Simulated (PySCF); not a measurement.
# C₂H₃Cl: core binding energies at several levels of theory, part 3 of 4

PySCF 2.14.0. Atoms count from 0. Earlier steps stand in the parts before.

## Step 11: Core holes by ΔSCF: SCAN, X2C

The job: settings as JSON, then the geometry in Å.

```
{"job": {"kind": "xps", "basis": "pcX-1"}, "charge": 0, "multiplicity": 1}
C     -0.203613    -0.253276    -0.367457
C      0.891349    -0.151420     0.379000
Cl     1.840214    -1.505488     0.874287
H     -0.750371     0.651712    -0.641040
H     -0.577445    -1.217353    -0.719281
H      1.283924     0.801940     0.741919
```

Level: delta-SCF UKS SCAN, pcX-1 on the ionised atom, pcseg-1 elsewhere, spin-free X2C.

The log of the run:

```text
ground state, core basis on atom 0 (C), 71 functions
  cycle   1  E = -539.42208157  |g| = 2.95e-01
  cycle   2  E = -539.40135564  |g| = 4.02e-01
  cycle   3  E = -539.44047470  |g| = 1.18e-01
  cycle   4  E = -539.44463178  |g| = 1.76e-02
  cycle   5  E = -539.44468860  |g| = 9.80e-03
  cycle   6  E = -539.44471568  |g| = 1.67e-03
  cycle   7  E = -539.44471588  |g| = 4.45e-04
  E(ground) = -539.45010002 Eh
hole in C 1s of atom 0
  cycle   1  E = -528.18755293  |g| = 1.50e+00
  cycle   2  E = -527.18408739  |g| = 1.93e+00
  cycle   3  E = -528.60892756  |g| = 4.88e-01
  cycle   4  E = -528.67301879  |g| = 3.65e-01
  cycle   5  E = -528.75049776  |g| = 1.06e-01
  cycle   6  E = -528.75524189  |g| = 3.24e-02
  cycle   7  E = -528.75591481  |g| = 5.59e-03
  cycle   8  E = -528.75596472  |g| = 2.69e-03
  cycle   9  E = -528.75598341  |g| = 1.57e-03
  cycle  10  E = -528.75598911  |g| = 5.83e-04
  cycle  11  E = -528.75598985  |g| = 1.46e-04
  E(ion) = -528.76027102 Eh   <S^2> = 0.7888   hole on atom = 1.000   binding energy = 290.885 eV
ground state, core basis on atom 1 (C), 71 functions
  cycle   1  E = -539.44419857  |g| = 5.71e-02
  cycle   2  E = -539.44103678  |g| = 1.21e-01
  cycle   3  E = -539.44497142  |g| = 6.50e-03
  cycle   4  E = -539.44498379  |g| = 2.81e-03
  cycle   5  E = -539.44498233  |g| = 1.00e-03
  cycle   6  E = -539.44498357  |g| = 1.90e-04
  E(ground) = -539.45033865 Eh
hole in C 1s of atom 1
  cycle   1  E = -528.13468312  |g| = 1.50e+00
  cycle   2  E = -527.13649659  |g| = 2.01e+00
  cycle   3  E = -528.58048979  |g| = 5.18e-01
  cycle   4  E = -528.67274096  |g| = 2.39e-01
  cycle   5  E = -528.69619030  |g| = 1.06e-01
  cycle   6  E = -528.70356943  |g| = 2.16e-02
  cycle   7  E = -528.70395124  |g| = 6.27e-03
  cycle   8  E = -528.70404454  |g| = 3.84e-03
  cycle   9  E = -528.70409116  |g| = 2.87e-03
  cycle  10  E = -528.70412042  |g| = 1.87e-03
  cycle  11  E = -528.70413395  |g| = 7.23e-04
  cycle  12  E = -528.70413588  |g| = 2.22e-04
  E(ion) = -528.70555128 Eh   <S^2> = 0.8222   hole on atom = 1.000   binding energy = 292.381 eV
ground state, core basis on atom 2 (Cl), 83 functions
  cycle   1  E = -539.62261132  |g| = 3.15e-01
  cycle   2  E = -539.62227390  |g| = 5.68e-02
  cycle   3  E = -539.62028698  |g| = 9.74e-02
  cycle   4  E = -539.62290090  |g| = 1.08e-02
  cycle   5  E = -539.62292999  |g| = 1.95e-03
  cycle   6  E = -539.62292913  |g| = 5.05e-04
  cycle   7  E = -539.62292954  |g| = 1.57e-04
  E(ground) = -539.61495814 Eh
hole in Cl 1s of atom 2
  cycle   1  E = -434.41394676  |g| = 5.47e+00
  cycle   2  E = -434.88749635  |g| = 2.13e+00
  cycle   3  E = -435.15502637  |g| = 9.53e-01
  cycle   4  E = -435.50158739  |g| = 4.90e-01
  cycle   5  E = -435.62974700  |g| = 1.77e-01
  cycle   6  E = -435.64456190  |g| = 5.51e-02
  cycle   7  E = -435.64604827  |g| = 1.46e-02
  cycle   8  E = -435.64615511  |g| = 2.57e-03
  cycle   9  E = -435.64615971  |g| = 5.92e-04
  cycle  10  E = -435.64615922  |g| = 2.63e-04
  E(ion) = -435.64626852 Eh   <S^2> = 0.7525   hole on atom = 1.000   binding energy = 2829.132 eV
hole in Cl 2p of atom 2
  cycle   1  E = -531.54790656  |g| = 1.69e+00
  cycle   2  E = -531.53425988  |g| = 1.24e+00
  cycle   3  E = -531.86227486  |g| = 4.76e-01
  cycle   4  E = -531.97166389  |g| = 2.24e-01
  cycle   5  E = -531.99726825  |g| = 5.79e-02
  cycle   6  E = -531.99887905  |g| = 1.78e-02
  cycle   7  E = -531.99904331  |g| = 3.44e-03
  cycle   8  E = -531.99904923  |g| = 6.25e-04
  cycle   9  E = -531.99904939  |g| = 2.52e-04
  E(ion) = -531.99933975 Eh   <S^2> = 0.7514   hole on atom = 1.001   binding energy = 207.232 eV
  2p3/2 = 206.618 eV   2p1/2 = 208.262 eV
```

Run time: 5.1 s. Hardware: 1 thread of Intel Xeon Platinum 8488C, shared host; peak memory 0.43 GiB.

The holes in one table. −ε is the ground-state orbital energy:

| hole | stands for | environment | ΔSCF (eV; 2p as the shell's mean) | −ε (eV) | ⟨S²⟩ | measured (eV) |
| --- | --- | --- | --- | --- | --- | --- |
| C1s on C0 | C0 | terminal =CH2 carbon | 290.89 | 273.9 | 0.789 | 290.93 |
| C1s on C1 | C1 | alkene CH | 292.38 | 275.4 | 0.822 | 292.29 |
| Cl1s on Cl2 | Cl2 | chlorine bonded to C | 2829.13 | 2763.9 | 0.752 | – |
| Cl2p on Cl2 | Cl2 | chlorine bonded to C | 207.17 | 193.7 | 0.751 | – |

Measured: gas; Wang, Chong, Molecules 2025, 30, 2887 (The role of exchange energy in modeling core-electron binding energies of strongly polar bonds).

With the spin-orbit splitting: Cl2 2p3/2 206.62, 2p1/2 208.26 eV. The table gives each 2p level as the mean over the whole 2p shell (two parts 2p3/2, one part 2p1/2), which differs a little from the single hole in the log.

## Step 12: X-ray photoelectron lines: SCAN, X2C

Settings changed since step 11:

```diff
@@ -1,2 +1,2 @@
-{"job": {"kind": "xps", "basis": "pcX-1"}, "charge": 0, "multiplicity": 1}
+{"job": {"kind": "xps", "basis": "cc-pCVTZ"}, "charge": 0, "multiplicity": 1}
 C     -0.203613    -0.253276    -0.367457
```

Level: delta-SCF UKS SCAN, cc-pCVTZ on the ionised atom, pcseg-1 elsewhere, spin-free X2C.

The log of the run:

```text
ground state, core basis on atom 0 (C), 90 functions
  cycle   1  E = -539.44037095  |g| = 3.11e-01
  cycle   2  E = -539.41851936  |g| = 4.16e-01
  cycle   3  E = -539.46047003  |g| = 1.21e-01
  cycle   4  E = -539.46480569  |g| = 2.21e-02
  cycle   5  E = -539.46490191  |g| = 1.15e-02
  cycle   6  E = -539.46494024  |g| = 1.91e-03
  cycle   7  E = -539.46494062  |g| = 5.91e-04
  cycle   8  E = -539.46494086  |g| = 5.49e-05
  E(ground) = -539.47032355 Eh
hole in C 1s of atom 0
  cycle   1  E = -528.20545070  |g| = 1.50e+00
  cycle   2  E = -527.16969546  |g| = 1.95e+00
  cycle   3  E = -528.62808954  |g| = 4.87e-01
  cycle   4  E = -528.68807512  |g| = 3.76e-01
  cycle   5  E = -528.77022216  |g| = 1.06e-01
  cycle   6  E = -528.77498480  |g| = 3.24e-02
  cycle   7  E = -528.77565396  |g| = 6.21e-03
  cycle   8  E = -528.77570936  |g| = 2.96e-03
  cycle   9  E = -528.77573263  |g| = 1.69e-03
  cycle  10  E = -528.77573771  |g| = 5.86e-04
  cycle  11  E = -528.77573747  |g| = 1.60e-04
  E(ion) = -528.77987490 Eh   <S^2> = 0.7907   hole on atom = 1.000   binding energy = 290.902 eV
ground state, core basis on atom 1 (C), 90 functions
  cycle   1  E = -539.46735456  |g| = 2.83e-02
  cycle   2  E = -539.46692479  |g| = 4.74e-02
  cycle   3  E = -539.46753206  |g| = 9.64e-03
  cycle   4  E = -539.46755862  |g| = 3.04e-03
  cycle   5  E = -539.46756022  |g| = 1.18e-03
  cycle   6  E = -539.46755924  |g| = 1.80e-04
  E(ground) = -539.47286188 Eh
hole in C 1s of atom 1
  cycle   1  E = -528.15468278  |g| = 1.50e+00
  cycle   2  E = -527.11253097  |g| = 2.04e+00
  cycle   3  E = -528.60437283  |g| = 5.12e-01
  cycle   4  E = -528.69553829  |g| = 2.38e-01
  cycle   5  E = -528.71881116  |g| = 1.00e-01
  cycle   6  E = -528.72512921  |g| = 2.30e-02
  cycle   7  E = -528.72555019  |g| = 6.99e-03
  cycle   8  E = -528.72565898  |g| = 4.33e-03
  cycle   9  E = -528.72571822  |g| = 3.28e-03
  cycle  10  E = -528.72575536  |g| = 2.04e-03
  cycle  11  E = -528.72577037  |g| = 7.85e-04
  cycle  12  E = -528.72577403  |g| = 2.68e-04
  E(ion) = -528.72718666 Eh   <S^2> = 0.8279   hole on atom = 1.000   binding energy = 292.405 eV
ground state, core basis on atom 2 (Cl), 102 functions
  cycle   1  E = -539.50721686  |g| = 1.57e-01
  cycle   2  E = -539.50694099  |g| = 6.19e-02
  cycle   3  E = -539.50633980  |g| = 6.88e-02
  cycle   4  E = -539.50758913  |g| = 1.11e-02
  cycle   5  E = -539.50762099  |g| = 1.30e-03
  cycle   6  E = -539.50762024  |g| = 3.20e-04
  E(ground) = -539.49945434 Eh
hole in Cl 1s of atom 2
  cycle   1  E = -434.36073657  |g| = 5.20e+00
  cycle   2  E = -434.59628839  |g| = 2.22e+00
  cycle   3  E = -434.85025633  |g| = 1.13e+00
  cycle   4  E = -435.47026365  |g| = 4.33e-01
  cycle   5  E = -435.55453420  |g| = 2.37e-01
  cycle   6  E = -435.58177430  |g| = 7.34e-02
  cycle   7  E = -435.58428451  |g| = 1.80e-02
  cycle   8  E = -435.58441409  |g| = 3.25e-03
  cycle   9  E = -435.58441991  |g| = 1.57e-03
  cycle  10  E = -435.58442072  |g| = 5.77e-04
  cycle  11  E = -435.58442174  |g| = 1.95e-04
  E(ion) = -435.58518545 Eh   <S^2> = 0.7529   hole on atom = 1.000   binding energy = 2827.651 eV
hole in Cl 2p of atom 2
  cycle   1  E = -531.43401777  |g| = 1.72e+00
  cycle   2  E = -531.25202379  |g| = 1.37e+00
  cycle   3  E = -531.68890438  |g| = 5.69e-01
  cycle   4  E = -531.84986357  |g| = 2.69e-01
  cycle   5  E = -531.88531220  |g| = 9.59e-02
  cycle   6  E = -531.88960851  |g| = 2.88e-02
  cycle   7  E = -531.88998190  |g| = 5.44e-03
  cycle   8  E = -531.88999426  |g| = 1.52e-03
  cycle   9  E = -531.88999412  |g| = 5.49e-04
  cycle  10  E = -531.88999442  |g| = 1.90e-04
  E(ion) = -531.88885627 Eh   <S^2> = 0.7516   hole on atom = 1.001   binding energy = 207.095 eV
  2p3/2 = 206.519 eV   2p1/2 = 208.149 eV
```

Wall time 7.3 s (1 thread of Intel Xeon Platinum 8488C, shared host); peak memory 0.43 GiB.

The holes in one table. −ε is the ground-state orbital energy:

| hole | stands for | environment | ΔSCF (eV; 2p as the shell's mean) | −ε (eV) | ⟨S²⟩ | measured (eV) |
| --- | --- | --- | --- | --- | --- | --- |
| C1s on C0 | C0 | terminal =CH2 carbon | 290.90 | 274.0 | 0.791 | 290.93 |
| C1s on C1 | C1 | alkene CH | 292.40 | 275.5 | 0.828 | 292.29 |
| Cl1s on Cl2 | Cl2 | chlorine bonded to C | 2827.65 | 2762.2 | 0.753 | – |
| Cl2p on Cl2 | Cl2 | chlorine bonded to C | 207.06 | 193.7 | 0.752 | – |

Measured: gas; Wang, Chong, Molecules 2025, 30, 2887 (The role of exchange energy in modeling core-electron binding energies of strongly polar bonds).

With the spin-orbit splitting: Cl2 2p3/2 206.52, 2p1/2 208.15 eV. The table gives each 2p level as the mean over the whole 2p shell (two parts 2p3/2, one part 2p1/2), which differs a little from the single hole in the log.

## Step 13: X-ray photoelectron lines: SCAN, X2C

Settings changed since step 12:

```diff
@@ -1,2 +1,2 @@
-{"job": {"kind": "xps", "basis": "cc-pCVTZ"}, "charge": 0, "multiplicity": 1}
+{"job": {"kind": "xps", "basis": "def2-TZVP"}, "charge": 0, "multiplicity": 1}
 C     -0.203613    -0.253276    -0.367457
```

With the program's defaults for keys left out, this is: delta-SCF UKS SCAN, def2-TZVP on the ionised atom, pcseg-1 elsewhere, spin-free X2C.

The log of the run:

```text
ground state, core basis on atom 0 (C), 78 functions
  cycle   1  E = -539.43965407  |g| = 3.08e-01
  cycle   2  E = -539.41752155  |g| = 4.16e-01
  cycle   3  E = -539.46022938  |g| = 1.18e-01
  cycle   4  E = -539.46440607  |g| = 1.90e-02
  cycle   5  E = -539.46447106  |g| = 1.09e-02
  cycle   6  E = -539.46450410  |g| = 1.59e-03
  cycle   7  E = -539.46450509  |g| = 5.05e-04
  cycle   8  E = -539.46450520  |g| = 5.13e-05
  E(ground) = -539.47029316 Eh
hole in C 1s of atom 0
  cycle   1  E = -528.20647916  |g| = 1.46e+00
  cycle   2  E = -527.22558954  |g| = 1.79e+00
  cycle   3  E = -528.58269072  |g| = 5.33e-01
  cycle   4  E = -528.70129583  |g| = 3.10e-01
  cycle   5  E = -528.75436384  |g| = 1.21e-01
  cycle   6  E = -528.76111184  |g| = 2.81e-02
  cycle   7  E = -528.76164717  |g| = 5.92e-03
  cycle   8  E = -528.76170824  |g| = 3.16e-03
  cycle   9  E = -528.76173509  |g| = 1.98e-03
  cycle  10  E = -528.76174321  |g| = 7.17e-04
  cycle  11  E = -528.76174367  |g| = 2.05e-04
  E(ion) = -528.76603212 Eh   <S^2> = 0.7895   hole on atom = 1.000   binding energy = 291.278 eV
ground state, core basis on atom 1 (C), 78 functions
  cycle   1  E = -539.46653190  |g| = 2.84e-02
  cycle   2  E = -539.46594302  |g| = 5.34e-02
  cycle   3  E = -539.46674220  |g| = 7.78e-03
  cycle   4  E = -539.46675729  |g| = 2.56e-03
  cycle   5  E = -539.46675879  |g| = 9.61e-04
  cycle   6  E = -539.46675780  |g| = 1.17e-04
  E(ground) = -539.47243175 Eh
hole in C 1s of atom 1
  cycle   1  E = -528.15546040  |g| = 1.47e+00
  cycle   2  E = -527.17476940  |g| = 1.87e+00
  cycle   3  E = -528.54198205  |g| = 5.93e-01
  cycle   4  E = -528.68548258  |g| = 2.14e-01
  cycle   5  E = -528.70276713  |g| = 1.13e-01
  cycle   6  E = -528.71108656  |g| = 2.48e-02
  cycle   7  E = -528.71157789  |g| = 7.40e-03
  cycle   8  E = -528.71172696  |g| = 4.96e-03
  cycle   9  E = -528.71180930  |g| = 4.05e-03
  cycle  10  E = -528.71185752  |g| = 2.36e-03
  cycle  11  E = -528.71187517  |g| = 6.68e-04
  cycle  12  E = -528.71187771  |g| = 2.24e-04
  E(ion) = -528.71328506 Eh   <S^2> = 0.8288   hole on atom = 1.000   binding energy = 292.771 eV
ground state, core basis on atom 2 (Cl), 80 functions
  cycle   1  E = -539.47318757  |g| = 4.41e-02
  cycle   2  E = -539.47265418  |g| = 5.57e-02
  cycle   3  E = -539.47332531  |g| = 2.18e-02
  cycle   4  E = -539.47345259  |g| = 3.79e-03
  cycle   5  E = -539.47345498  |g| = 1.07e-03
  cycle   6  E = -539.47345411  |g| = 2.41e-04
  E(ground) = -539.46474765 Eh
hole in Cl 1s of atom 2
  cycle   1  E = -434.25382677  |g| = 3.72e+00
  cycle   2  E = -434.45736765  |g| = 1.79e+00
  cycle   3  E = -434.79729693  |g| = 9.40e-01
  cycle   4  E = -435.27143641  |g| = 3.47e-01
  cycle   5  E = -435.32414966  |g| = 1.78e-01
  cycle   6  E = -435.34007218  |g| = 4.75e-02
  cycle   7  E = -435.34121879  |g| = 8.26e-03
  cycle   8  E = -435.34124927  |g| = 1.74e-03
  cycle   9  E = -435.34125248  |g| = 8.71e-04
  cycle  10  E = -435.34125202  |g| = 2.16e-04
  E(ion) = -435.34375093 Eh   <S^2> = 0.7522   hole on atom = 1.000   binding energy = 2833.277 eV
hole in Cl 2p of atom 2
  cycle   1  E = -531.38871999  |g| = 1.61e+00
  cycle   2  E = -531.22578746  |g| = 1.26e+00
  cycle   3  E = -531.63506583  |g| = 5.63e-01
  cycle   4  E = -531.80317829  |g| = 2.36e-01
  cycle   5  E = -531.82974429  |g| = 8.44e-02
  cycle   6  E = -531.83321102  |g| = 2.54e-02
  cycle   7  E = -531.83353884  |g| = 4.38e-03
  cycle   8  E = -531.83354772  |g| = 1.28e-03
  cycle   9  E = -531.83355007  |g| = 4.43e-04
  E(ion) = -531.83343209 Eh   <S^2> = 0.7512   hole on atom = 1.001   binding energy = 207.659 eV
  2p3/2 = 207.061 eV   2p1/2 = 208.682 eV
```

Run time: 5.8 s. Hardware: 1 thread of Intel Xeon Platinum 8488C, shared host; peak memory 0.43 GiB.

The holes in one table. −ε is the ground-state orbital energy:

| hole | stands for | environment | ΔSCF (eV; 2p as the shell's mean) | −ε (eV) | ⟨S²⟩ | measured (eV) |
| --- | --- | --- | --- | --- | --- | --- |
| C1s on C0 | C0 | terminal =CH2 carbon | 291.28 | 274.0 | 0.790 | 290.93 |
| C1s on C1 | C1 | alkene CH | 292.77 | 275.4 | 0.829 | 292.29 |
| Cl1s on Cl2 | Cl2 | chlorine bonded to C | 2833.28 | 2764.6 | 0.752 | – |
| Cl2p on Cl2 | Cl2 | chlorine bonded to C | 207.60 | 193.9 | 0.751 | – |

Measured: gas; Wang, Chong, Molecules 2025, 30, 2887 (The role of exchange energy in modeling core-electron binding energies of strongly polar bonds).

With the spin-orbit splitting: Cl2 2p3/2 207.06, 2p1/2 208.68 eV. The table gives each 2p level as the mean over the whole 2p shell (two parts 2p3/2, one part 2p1/2), which differs a little from the single hole in the log.

## Step 14: Core-electron binding energies: SCAN, X2C

Settings changed since step 13:

```diff
@@ -1,2 +1,2 @@
-{"job": {"kind": "xps", "basis": "def2-TZVP"}, "charge": 0, "multiplicity": 1}
+{"job": {"kind": "xps", "basis": "unc-def2-TZVP"}, "charge": 0, "multiplicity": 1}
 C     -0.203613    -0.253276    -0.367457
```

With the program's defaults for keys left out, this is: delta-SCF UKS SCAN, unc-def2-TZVP on the ionised atom, pcseg-1 elsewhere, spin-free X2C.

The log of the run:

```text
ground state, core basis on atom 0 (C), 93 functions
  cycle   1  E = -539.44179135  |g| = 3.16e-01
  cycle   2  E = -539.41886832  |g| = 4.24e-01
  cycle   3  E = -539.46249309  |g| = 1.23e-01
  cycle   4  E = -539.46691508  |g| = 2.31e-02
  cycle   5  E = -539.46701843  |g| = 1.17e-02
  cycle   6  E = -539.46705842  |g| = 2.10e-03
  cycle   7  E = -539.46705823  |g| = 6.86e-04
  cycle   8  E = -539.46705835  |g| = 6.06e-05
  E(ground) = -539.47255965 Eh
hole in C 1s of atom 0
  cycle   1  E = -528.20619099  |g| = 1.50e+00
  cycle   2  E = -527.16541419  |g| = 1.96e+00
  cycle   3  E = -528.63353999  |g| = 4.88e-01
  cycle   4  E = -528.69177360  |g| = 3.76e-01
  cycle   5  E = -528.77358559  |g| = 1.10e-01
  cycle   6  E = -528.77862486  |g| = 3.18e-02
  cycle   7  E = -528.77925549  |g| = 7.46e-03
  cycle   8  E = -528.77932563  |g| = 3.19e-03
  cycle   9  E = -528.77935161  |g| = 1.81e-03
  cycle  10  E = -528.77935857  |g| = 6.80e-04
  cycle  11  E = -528.77935789  |g| = 1.79e-04
  E(ion) = -528.78357114 Eh   <S^2> = 0.7916   hole on atom = 1.000   binding energy = 290.862 eV
ground state, core basis on atom 1 (C), 93 functions
  cycle   1  E = -539.46914899  |g| = 1.12e-01
  cycle   2  E = -539.46869933  |g| = 4.74e-02
  cycle   3  E = -539.46774576  |g| = 7.50e-02
  cycle   4  E = -539.46932698  |g| = 7.11e-03
  cycle   5  E = -539.46934038  |g| = 1.53e-03
  cycle   6  E = -539.46934187  |g| = 2.06e-04
  E(ground) = -539.47474026 Eh
hole in C 1s of atom 1
  cycle   1  E = -528.15539156  |g| = 1.51e+00
  cycle   2  E = -527.10766773  |g| = 2.06e+00
  cycle   3  E = -528.61165617  |g| = 5.08e-01
  cycle   4  E = -528.69963580  |g| = 2.38e-01
  cycle   5  E = -528.72253802  |g| = 9.99e-02
  cycle   6  E = -528.72877042  |g| = 2.43e-02
  cycle   7  E = -528.72923677  |g| = 7.60e-03
  cycle   8  E = -528.72935761  |g| = 4.72e-03
  cycle   9  E = -528.72943009  |g| = 3.61e-03
  cycle  10  E = -528.72947612  |g| = 2.21e-03
  cycle  11  E = -528.72949264  |g| = 8.43e-04
  cycle  12  E = -528.72949598  |g| = 2.70e-04
  E(ion) = -528.73084286 Eh   <S^2> = 0.8318   hole on atom = 1.000   binding energy = 292.356 eV
ground state, core basis on atom 2 (Cl), 106 functions
  cycle   1  E = -539.64154723  |g| = 3.45e-01
  cycle   2  E = -539.64130665  |g| = 6.83e-02
  cycle   3  E = -539.63969864  |g| = 9.43e-02
  cycle   4  E = -539.64190234  |g| = 2.16e-02
  cycle   5  E = -539.64202217  |g| = 2.97e-03
  cycle   6  E = -539.64202481  |g| = 4.18e-04
  E(ground) = -539.63355696 Eh
hole in Cl 1s of atom 2
  cycle   1  E = -434.43507457  |g| = 5.47e+00
  cycle   2  E = -434.66719813  |g| = 2.30e+00
  cycle   3  E = -434.88218439  |g| = 1.18e+00
  cycle   4  E = -435.51227470  |g| = 5.02e-01
  cycle   5  E = -435.63164187  |g| = 2.64e-01
  cycle   6  E = -435.66441427  |g| = 8.82e-02
  cycle   7  E = -435.66799721  |g| = 2.31e-02
  cycle   8  E = -435.66821689  |g| = 3.78e-03
  cycle   9  E = -435.66822422  |g| = 1.56e-03
  cycle  10  E = -435.66822334  |g| = 5.73e-04
  cycle  11  E = -435.66822480  |g| = 2.39e-04
  E(ion) = -435.66845947 Eh   <S^2> = 0.7526   hole on atom = 1.000   binding energy = 2829.034 eV
hole in Cl 2p of atom 2
  cycle   1  E = -531.56877841  |g| = 1.71e+00
  cycle   2  E = -531.37805996  |g| = 1.41e+00
  cycle   3  E = -531.83353558  |g| = 5.58e-01
  cycle   4  E = -531.98041793  |g| = 2.83e-01
  cycle   5  E = -532.02007689  |g| = 9.81e-02
  cycle   6  E = -532.02451356  |g| = 3.02e-02
  cycle   7  E = -532.02492481  |g| = 5.93e-03
  cycle   8  E = -532.02493909  |g| = 1.38e-03
  cycle   9  E = -532.02493850  |g| = 6.12e-04
  cycle  10  E = -532.02493863  |g| = 1.91e-04
  E(ion) = -532.02421759 Eh   <S^2> = 0.7516   hole on atom = 1.001   binding energy = 207.061 eV
  2p3/2 = 206.461 eV   2p1/2 = 208.111 eV
```

Run time: 7 s. Hardware: 1 thread of Intel Xeon Platinum 8488C, shared host; peak memory 0.43 GiB.

Binding energies by hole, beside the orbital energy of the ground state; the difference holds orbital relaxation and, for a density functional, its self-interaction error:

| hole | stands for | environment | ΔSCF (eV; 2p as the shell's mean) | −ε (eV) | ⟨S²⟩ | measured (eV) |
| --- | --- | --- | --- | --- | --- | --- |
| C1s on C0 | C0 | terminal =CH2 carbon | 290.86 | 274.1 | 0.792 | 290.93 |
| C1s on C1 | C1 | alkene CH | 292.36 | 275.5 | 0.832 | 292.29 |
| Cl1s on Cl2 | Cl2 | chlorine bonded to C | 2829.03 | 2763.8 | 0.753 | – |
| Cl2p on Cl2 | Cl2 | chlorine bonded to C | 207.01 | 193.6 | 0.752 | – |

Measured: gas; Wang, Chong, Molecules 2025, 30, 2887 (The role of exchange energy in modeling core-electron binding energies of strongly polar bonds).

With the spin-orbit splitting: Cl2 2p3/2 206.46, 2p1/2 208.11 eV. The table gives each 2p level as the mean over the whole 2p shell (two parts 2p3/2, one part 2p1/2), which differs a little from the single hole in the log.

(Continued in part 4 of 4.)
